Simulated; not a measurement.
# NHS (singlet): from Hartree-Fock to the top rungs at distance N1–S2 = 2.134 Å, cc-pVDZ, part 2 of 2

Gaussian basis; cc-pVDZ, core rule «outside noble gas», up to 6 orbitals frozen. The steps go on from the part before.

### Step 11. CASSCF and MRCISD+Q, 12 electrons in 9 orbitals

in.yaml reads:

```yaml
crystal:
  periodic: [false, false, false]
  atoms:
    - {symbol: N, position_ang: [0.000000, -0.167697, 1.436420]}
    - {symbol: S, position_ang: [0.000000, 0.049340, -0.686514]}
    - {symbol: H, position_ang: [0.000000, 0.760752, 1.878660]}
basis:
  gaussian: {orbitals: cc-pVDZ}
correlation: {method: fic_mrcisd_q, electrons: outside_noble_gas, active_space: {window: {electrons: 12, orbitals: 9}, shells: [{species: H, l: s, shell: 1}, {species: "N", l: s, shell: 2}, {species: "N", l: p, shell: 2}, {species: S, l: s, shell: 3}, {species: S, l: p, shell: 3}]}}
```

Run with:

```console
$ dft run in.yaml --threads 1 --pin off --events-out ev --progress --plain --max-ram 2393MiB
```

What it wrote (excerpt; [...] marks lines left out):

```text
Functional definition: HF
  name "HF"
  cite "Fock, Z. Phys. 61, 126 (1930) doi:10.1007/BF01340294"
  parent pbe
[...]
685 factors; integrals over basis functions are off by at most 1.3e-7 eV
[...]
mean field -12309.07028032 eV, -452.3499894143 hartree, gradient 2.8e-6 eV, S^2 0.000000; 8 other end points of the search recorded, 0 dependent functions left out; unrestricted orbitals would lower it
reference -12309.07028032 eV, -452.3499894143 hartree; 12, 12 occupied and 25, 25 virtual orbitals, 685 factors
state -12313.93570409 eV, -452.5287904400 hartree
contracted CI cycle   1: correlation 0.00000000 eV, 0.0000000000 hartree, residual 2.08e1 eV
contracted CI cycle   2: correlation -5.37070019 eV, -0.1973695914 hartree, residual 3.76e0 eV
contracted CI cycle   3: correlation -5.55312325 eV, -0.2040735153 hartree, residual 7.45e-1 eV
contracted CI cycle   4: correlation -5.56028763 eV, -0.2043368015 hartree, residual 1.90e-1 eV
contracted CI cycle   5: correlation -5.56074493 eV, -0.2043536070 hartree, residual 4.89e-2 eV
contracted CI cycle   6: correlation -5.56077447 eV, -0.2043546924 hartree, residual 1.15e-2 eV
contracted CI cycle   7: correlation -5.56077601 eV, -0.2043547491 hartree, residual 3.03e-3 eV
contracted CI cycle   8: correlation -5.56077612 eV, -0.2043547531 hartree, residual 7.67e-4 eV
state -12313.93570409 eV, -452.5287904400 hartree; corrected -12319.94432031 eV, -452.7496030134 hartree
Total energy: -12319.94432031 eV, -452.7496030134 hartree
Checks for a lower state left out: starts, orbital_swaps
```

It took 4.5 s on 1 thread of Arm Neoverse V2, shared host; peak memory 0.33 GiB.

From the report: 3,528 determinants; active occupations 2.00, 2.00, 1.99, 1.97, 1.85, 1.60, 0.40, 0.15, 0.03.

### Step 12. CASSCF and NEVPT2, 12 electrons in 9 orbitals

in.yaml reads:

```yaml
crystal:
  periodic: [false, false, false]
  atoms:
    - {symbol: N, position_ang: [0.000000, -0.167697, 1.436420]}
    - {symbol: S, position_ang: [0.000000, 0.049340, -0.686514]}
    - {symbol: H, position_ang: [0.000000, 0.760752, 1.878660]}
basis:
  gaussian: {orbitals: cc-pVDZ}
correlation: {method: sc_nevpt2, electrons: outside_noble_gas, active_space: {window: {electrons: 12, orbitals: 9}, shells: [{species: H, l: s, shell: 1}, {species: "N", l: s, shell: 2}, {species: "N", l: p, shell: 2}, {species: S, l: s, shell: 3}, {species: S, l: p, shell: 3}]}}
```

The command is unchanged.

What it wrote (excerpt; [...] marks lines left out):

```text
Functional definition: HF
  name "HF"
  cite "Fock, Z. Phys. 61, 126 (1930) doi:10.1007/BF01340294"
  parent pbe
[...]
685 factors; integrals over basis functions are off by at most 1.3e-7 eV
[...]
mean field -12309.07028032 eV, -452.3499894143 hartree, gradient 2.8e-6 eV, S^2 0.000000; 8 other end points of the search recorded, 0 dependent functions left out; unrestricted orbitals would lower it
reference -12309.07028032 eV, -452.3499894143 hartree; 12, 12 occupied and 25, 25 virtual orbitals, 685 factors
state -12313.93570409 eV, -452.5287904400 hartree
state -12313.93570409 eV, -452.5287904400 hartree; corrected -12318.73196168 eV, -452.7050496554 hartree
Total energy: -12318.73196168 eV, -452.7050496554 hartree
Checks for a lower state left out: starts, orbital_swaps
```

Wall time 3 s (1 thread of Arm Neoverse V2, shared host).

From the report: 3,528 determinants; active occupations 2.00, 2.00, 1.99, 1.97, 1.85, 1.60, 0.40, 0.15, 0.03.

### Step 13. How many determinants matter

Natural occupations of the CASSCF valence state about the gap (report; correlated orbitals 2 to 9): 1.998, 1.993, 1.974, 1.852, 1.601, 0.404, 0.153, 0.027. The count of effectively unpaired electrons, Σ n²(2 − n)², is 0.98; a single determinant of this spin has 0.

### Step 14. All levels against the top one

No level here is safe as a reference; RCCSDT(Q) serves as a yardstick only. Rows without a time come out of other runs: HF, MP2 and CCSD of CCSD(T), CCSDT of CCSDT(Q), CASSCF and MRCISD of the multireference runs.

Differences are taken before rounding.

```
          method  energy from the lowest RHF (meV)  from RCCSDT(Q) (meV)   time
             RHF                               0.0              +11091.5       
             UHF                           -3018.3               +8073.2       
            RMP2                           -7796.1               +3295.5       
            UMP2                           -8837.9               +2253.6       
            CISD                           -8159.9               +2931.6  0.9 s
           RCCSD                           -9911.1               +1180.4       
           UCCSD                          -10256.1                +835.4       
        RCCSD(T)                          -11422.0                -330.4    3 s
        UCCSD(T)                          -10530.9                +560.6   10 s
         BCCD(T)                          -10735.5                +356.0  3.1 s
          RCCSDT                          -10723.1                +368.4       
          UCCSDT                          -10740.0                +351.5       
       RCCSDT(Q)                          -11091.5                     0  7.5 s
       UCCSDT(Q)                          -10824.9                +266.7   31 s
     CASSCF pair                           -2370.7               +8720.8       
     NEVPT2 pair                           -9535.0               +1556.5  1.2 s
     MRCISD pair                           -9714.9               +1376.6       
   MRCISD+Q pair                          -10677.1                +414.5  1.6 s
  CASSCF valence                           -4865.5               +6226.1       
  NEVPT2 valence                           -9661.7               +1429.8    3 s
  MRCISD valence                          -10426.2                +665.3       
MRCISD+Q valence                          -10874.1                +217.4  4.5 s
```

Among the levels timed on like hardware and quicker than the yardstick, those that no quicker one beats, quickest first: CISD (0.9 s, +2931.6 meV); NEVPT2 pair (1.2 s, +1556.5 meV); MRCISD+Q pair (1.6 s, +414.5 meV); RCCSD(T) (3 s, -330.4 meV); MRCISD+Q valence (4.5 s, +217.4 meV).

The program flags RCCSD(T), UCCSD(T), BCCD(T), RCCSDT(Q), UCCSDT(Q) as in doubt (see the logs), so the zero of the table is itself unsure.

### Step 15. Results

The summary covers parts 1 to 2.

| quantity | value |
| --- | --- |
| RCCSDT(Q) below the RHF energy | -11.0915 eV |
| RMP2 from RCCSDT(Q) | +3295.5 meV |
| UMP2 from RCCSDT(Q) | +2253.6 meV |
| RCCSD from RCCSDT(Q) | +1180.4 meV |
| RCCSD(T) from RCCSDT(Q) | -330.4 meV |
| UCCSD(T) from RCCSDT(Q) | +560.6 meV |
| UCCSDT(Q) from RCCSDT(Q) | +266.7 meV |
| NEVPT2 pair from RCCSDT(Q) | +1556.5 meV |
| MRCISD+Q pair from RCCSDT(Q) | +414.5 meV |
| NEVPT2 valence from RCCSDT(Q) | +1429.8 meV |
| T1 diagnostic | 0.168 |
| effectively unpaired electrons | 0.98 |

**Reading.** RCCSD(T) misses by -330.4 meV, 3.0 % of the correlation energy. CCSD(T) misses by -330.4 meV on the restricted determinant and by +560.6 meV on the unrestricted one; the two need not hold the same state or core. The occupations show strong static correlation (1.0 unpaired electrons where one determinant has 0). Warnings: restricted reference is unstable; spin contamination; large T1 diagnostic.
